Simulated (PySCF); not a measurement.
# AlO (oxoaluminum): U-r2SCAN/STO-3G

Aim: the energy change on altering one bond length of AlO (oxoaluminum) at U-r2SCAN/STO-3G, from 2 runs. The job is set up through a Python script.

The results are computed with PySCF 2.14.0.

33 further runs of the same task are left out: 8 that didn't finish, 25 set aside as unsound or not needed.

## Step 1: The structure to begin with

The species is AlO (2 atoms), meant as a doublet with charge 0. SMILES: `[O]=[Al]`. Geometry: a GFN2-xTB relaxation, a rough one for these elements and not checked as a minimum.

Bond lengths: O1–Al2 1.570 Å.

## Step 2: A single-point energy at U-r2SCAN/STO-3G

job.py

```python
from pyscf import gto, dft

mol = gto.Mole()
mol.atom = '''
O      0.000000     0.000000     0.000000
Al     0.000000     0.000000     2.966965
'''
mol.verbose = 3
mol.basis = 'sto-3g'
mol.unit = 'bohr'
mol.charge = 0
mol.max_memory = 1860
mol.spin = 1
mol.build()

mf = dft.UKS(mol, xc='r2scan')
mf.conv_tol = 1e-10
mf.grids.level = 5
mf.kernel()
if not mf.converged:
    mf = mf.newton().run(mf.mo_coeff, mf.mo_occ)

energy = mf.e_tot
print(f'total energy: {energy:.8f} hartree')
```

On the command line:

```bash
$ OMP_NUM_THREADS=1 python job.py
```

Output:

```text
WARN: HOMO -0.17909484882273 >= LUMO -0.179094848822729

converged SCF energy = -313.537308286283  <S^2> = 0.7551385  2S+1 = 2.0051319
total energy: -313.53730829 hartree
```

It took 3.3 s on 1 thread of Arm Neoverse V1, shared host; peak memory 0.18 GiB.

## Step 3: The distorted shape

calc.py

```python
from pyscf import gto, dft

system = gto.Mole()
system.atom = 'O 0.000000 0.000000 -1.884050; Al 0.000000 0.000000 1.570050'
system.basis = 'sto-3g'
system.max_memory = 1860
system.spin = 1
system.verbose = 4
system.build()

myscf = dft.UKS(system)
myscf.xc = 'r2scan'
myscf.conv_tol = 1e-10
myscf.grids.level = 5
myscf.kernel()
if not myscf.converged:
    myscf = myscf.newton().run(myscf.mo_coeff, myscf.mo_occ)

etot = myscf.e_tot
print(f'total energy: {etot:.8f} hartree')
```

On the command line:

```bash
$ OMP_NUM_THREADS=1 python calc.py
```

Output:

```text
PySCF version 2.14.0

[INPUT] num. atoms = 2
[INPUT] num. electrons = 21
[INPUT] charge = 0
[INPUT] spin (= nelec alpha-beta = 2S) = 1
[INPUT] symmetry False subgroup None
[INPUT] Mole.unit = angstrom
[INPUT] Symbol           X                Y                Z      unit          X                Y                Z       unit  Magmom
[INPUT]  1 O      0.000000000000   0.000000000000  -1.884050000000 AA    0.000000000000   0.000000000000  -3.560338504987 Bohr   0.0
[INPUT]  2 Al     0.000000000000   0.000000000000   1.570050000000 AA    0.000000000000   0.000000000000   2.966964501873 Bohr   0.0

nuclear repulsion = 15.9330737198344
number of shells = 8
number of NR pGTOs = 42
number of NR cGTOs = 14
basis = sto-3g
ecp = {}

******** <class 'pyscf.dft.uks.UKS'> ********
method = UKS
initial guess = minao
damping factor = 0
level_shift factor = 0
DIIS = <class 'pyscf.scf.diis.CDIIS'>
diis_start_cycle = 1
diis_space = 8
diis_damp = 0
SCF conv_tol = 1e-10
SCF conv_tol_grad = None
SCF max_cycles = 50
direct_scf = True
direct_scf_tol = 1e-13
number electrons alpha = 11  beta = 10
XC library pyscf.dft.libxc version 7.0.0
    S. Lehtola, C. Steigemann, M. J.T. Oliveira, and M. A.L. Marques.,  SoftwareX 7, 1–5 (2018)
XC functionals = r2scan
    J. W. Furness, A. D. Kaplan, J. Ning, J. P. Perdew, and J. Sun.,  J. Phys. Chem. Lett. 11, 8208-8215 (2020)
    J. W. Furness, A. D. Kaplan, J. Ning, J. P. Perdew, and J. Sun.,  J. Phys. Chem. Lett. 11, 9248-9248 (2020)
    J. W. Furness, A. D. Kaplan, J. Ning, J. P. Perdew, and J. Sun.,  J. Phys. Chem. Lett. 11, 8208-8215 (2020)
    J. W. Furness, A. D. Kaplan, J. Ning, J. P. Perdew, and J. Sun.,  J. Phys. Chem. Lett. 11, 9248-9248 (2020)
radial grids:
    Treutler-Ahlrichs [JCP 102, 346 (1995); DOI:10.1063/1.469408] (M4) radial grids

[... 12 lines left out ...]
[... the frontier-level lines of each cycle are left out ...]
[... 46 lines left out ...]
[... 9 lines left out ...]
[... 5 lines left out ...]
[... 5 lines left out ...]
[... 4 lines left out ...]
[... 1 line left out ...]
[... 4 lines left out ...]
[... 1 line left out ...]
[... 10 lines left out ...]
SCF not converged.
SCF energy = -304.897282825793 after 50 cycles  <S^2> = 0.75012684  2S+1 = 2.0001268
[... 40 lines left out ...]
ah_start_tol = 1e+09
ah_level_shift = 0
ah_conv_tol = 1e-12
ah_lindep = 1e-14
ah_start_cycle = 1
ah_max_cycle = 40
ah_grad_trust_region = 2.5
kf_interval = 4
kf_trust_region = 5
canonicalization = True
Set conv_tol_grad to 1e-05
Initial guess E= -304.897282825793  |g|= 0.344112
macro= 0  E= -305.068332930959  delta_E= -0.17105  |g|= 0.344112  1 KF 8 JK
macro= 1  E= -306.926731205936  delta_E= -1.8584  |g|= 1.47075  2 KF 14 JK
macro= 2  E= -309.555062623589  delta_E= -2.62833  |g|= 2.22086  3 KF 15 JK
macro= 3  E= -311.571233493982  delta_E= -2.01617  |g|= 2.05236  2 KF 14 JK
macro= 4  E= -312.746242859441  delta_E= -1.17501  |g|= 1.12557  2 KF 14 JK
macro= 5  E= -313.197597212202  delta_E= -0.451354  |g|= 0.307155  3 KF 17 JK
macro= 6  E= -313.302924619472  delta_E= -0.105327  |g|= 0.106313  3 KF 19 JK
macro= 7  E= -313.319187100452  delta_E= -0.0162625  |g|= 0.0263102  3 KF 16 JK
macro= 8  E= -313.32302843633  delta_E= -0.00384134  |g|= 0.0273564  4 KF 23 JK
macro= 9  E= -313.324733253944  delta_E= -0.00170482  |g|= 0.0068515  3 KF 15 JK
macro= 10  E= -313.325041250696  delta_E= -0.000307997  |g|= 0.00310682  4 KF 25 JK
macro= 11  E= -313.325197918792  delta_E= -0.000156668  |g|= 0.00567113  2 KF 11 JK
macro= 12  E= -313.32492846995  delta_E= 0.000269449  |g|= 0.00307101  4 KF 19 JK
macro= 13  E= -313.328098595011  delta_E= -0.00317013  |g|= 0.00426049  3 KF 12 JK
macro= 14  E= -313.329161367459  delta_E= -0.00106277  |g|= 0.00836227  2 KF 8 JK
macro= 15  E= -313.329477585742  delta_E= -0.000316218  |g|= 0.00402662  2 KF 8 JK
macro= 16  E= -313.329963448781  delta_E= -0.000485863  |g|= 0.00109323  3 KF 12 JK
macro= 17  E= -313.329985713527  delta_E= -2.22647e-05  |g|= 0.000229217  2 KF 13 JK
macro= 18  E= -313.329989765358  delta_E= -4.05183e-06  |g|= 2.17201e-05  3 KF 19 JK
macro= 19  E= -313.329989765515  delta_E= -1.57684e-10  |g|= 5.25065e-06  1 KF 3 JK
macro= 20  E= -313.329989765515  delta_E= 0  |g|= 3.63253e-06  1 KF 2 JK
Canonicalize SCF orbitals
macro X = 21  E=-313.329989765515  |g|= 3.63253e-06  total 54 KF 309 JK
converged SCF energy = -313.329989765515  <S^2> = 1.4153911  2S+1 = 2.5810007
total energy: -313.32998977 hartree
```

It took 62 s on 1 thread of Arm Neoverse V1, shared host; peak memory 0.33 GiB.

## Step 4: Results

Level: U-r2SCAN/STO-3G.

| quantity | value |
| --- | --- |
| first shape: total energy | -313.53731 Eh |
| first shape: dipole moment | 2.50 D |
| first shape: HOMO energy (highest over α and β) | -1.32 eV |
| first shape: LUMO energy (lowest over α and β) | 0.69 eV |
| first shape: ⟨S²⟩ | 0.755 |
| distorted shape: total energy | -313.32999 Eh |
| distorted shape: dipole moment | 4.33 D |
| distorted shape: ⟨S²⟩ | 1.415 |
| energy change with the O1–Al2 bond stretched from 1.570 to 3.454 Å | 5.641 eV |

What this shows: With the O1–Al2 bond stretched from 1.570 to 3.454 Å the energy rises by 5.64 eV (130 kcal/mol). The first shape isn't relaxed at this level, so the change isn't measured from a minimum. The minimal basis adds a large error of its own. ⟨S²⟩ (distorted shape) is 1.42 where a pure doublet has 0.75: the reference is spin-contaminated.
